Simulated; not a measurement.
**Zinc-blende HgSe**

Method: r²SCAN0 (plane waves, PAW).

Numerical settings: plane-wave cutoff 520 eV, 8×8×8 k mesh, Fermi–Dirac smearing 0.01 eV, scalar-relativistic PAW data made under PBE.

Cell (relaxed at this level):

Space group F-43m (No. 216); a = 6.136 Å, b = 6.136 Å, c = 6.136 Å, α = 90.00°, β = 90.00°, γ = 90.00°

```tsv
atom	site	symmetry	x	y	z
Hg	4a	-43m	0.0000	0.0000	0.0000
Se	4d	-43m	0.7500	0.7500	0.7500
```
(The calculation used a cell of 2 atoms; values per cell refer to that cell.)

| Quantity | Value |
|---|---|
| bulk modulus B0 | 55.7 GPa |
| band gap | 0.48 eV (on the SCF k mesh) |
| pressure derivative B′ of the bulk modulus | 4.8 |

Measured, for comparison: bulk modulus 50 GPa (temperature not stated, no zero-point or thermal correction, our sources range from 48.5 to 51.6; as tabulated in Toher et al. (2017), arXiv:1611.05714). Computed (rounded) less measured: bulk modulus +11 % (+8 % to +15 % over the range).

Spin–orbit coupling is not included; with these elements it can move the gap by several tenths of an eV or more.

The computed numbers hold no vibrational or temperature effects.

The program is an electronic-structure code.
